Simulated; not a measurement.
Question: BeSe (zinc blende, F-43m) is relaxed with plane-wave PAW LDA. What lattice parameters of the conventional cell result?

Answer: a = 5.081 Å.

Question: Is it a metal or does it have a gap at this level?

Answer: A gap of 2.40 eV, indirect.

Measured, for comparison: gap (eV) 4.00 [temperature not stated; as given in arXiv:1807.05623] against 2.40 (no spin–orbit coupling); a (Å) 5.139 [temperature not stated; as given in Fabio Bernardini, Maria Peressi, Vincenzo Fiorentini, Physical review. B, Condensed matter (2000), arXiv:cond-mat/0007180] against 5.081. The calculation is for a static lattice.

The LDA relaxation kept the symmetry of its start; phonons on a q-mesh show no instability. Spin–orbit coupling is left out wherever it is not named.

Potentials: the earlier of the program's two PAW sets. The files were generated under PBE; for other functionals the program regenerates the frozen cores, and for LDA and PBEsol the local potential too.
